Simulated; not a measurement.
## Antiferromagnetic (type II) rock-salt NiO, magnetic moment

Reference value: 1.64 μB (measured, temperature not stated, site moment of the metal atom, antiferromagnet; as tabulated in Liu et al. (2019), arXiv:1902.05025). Other neutron measurements of NiO give clearly larger moments, so the signs and sizes of small differences hang on this choice of reference.

```tsv
level (code)	value (μB)	cell (Å³/atom)
LDA	[?]	8.37
BLYP	1.35	9.06
PBE	[?]	9.21
RPBE	[?]	9.06
PBE-D3(BJ)	1.36	9.06
PBE-D4	1.36	9.01
r²SCAN	1.57	9.02
HSE06	1.68	9.10
PBE0	1.68	9.09
```

Problem. What belongs in the gaps?

Solution. 
- LDA, value (μB): 1.14
- PBE, value (μB): 1.37
- RPBE, value (μB): 1.39

Differences against the reference: LDA -0.50 μB, BLYP -0.29 μB, PBE -0.27 μB, RPBE -0.25 μB, PBE-D3(BJ) -0.28 μB, PBE-D4 -0.28 μB, r²SCAN -0.07 μB, HSE06 +0.04 μB, PBE0 +0.04 μB.

Nearest, and too close to rank with a margin of 0.10 μB (twice that across the reference) picked here for doubts on the reference and the settings, and for temperature and zero-point motion: HSE06 (+0.04 μB), PBE0 (+0.04 μB), r²SCAN (-0.07 μB). Farthest off: LDA (-0.50 μB). Within 0.2 μB of this reference: r²SCAN, HSE06, PBE0; against the larger measured moments all levels would sit lower. The least costly first-principles kind among them: DFT without exact exchange (r²SCAN).

Computed moments are spin moments: for ferromagnetic elements the cell's total per atom, else within a sphere about the site; measured ones can hold an orbital part. Other magnetic orders were not compared. Spin-polarised runs: LDA (opposed moments), BLYP (opposed moments), PBE (opposed moments), RPBE (opposed moments), PBE-D3(BJ) (opposed moments), PBE-D4 (opposed moments), r²SCAN (opposed moments), HSE06 (opposed moments), PBE0 (opposed moments). Values are at the level's own relaxed cell; BLYP at the measured cell; RPBE at the measured cell. In the relaxed PBE-D3(BJ) cell a distance lies near a switch of the dispersion term, which can move that cell. Cutoffs and k meshes differ between the levels. The program's density-functional and Hartree–Fock values are scalar-relativistic unless marked +SOC, with PAW data made under PBE.

Differences are worked out from the printed values.
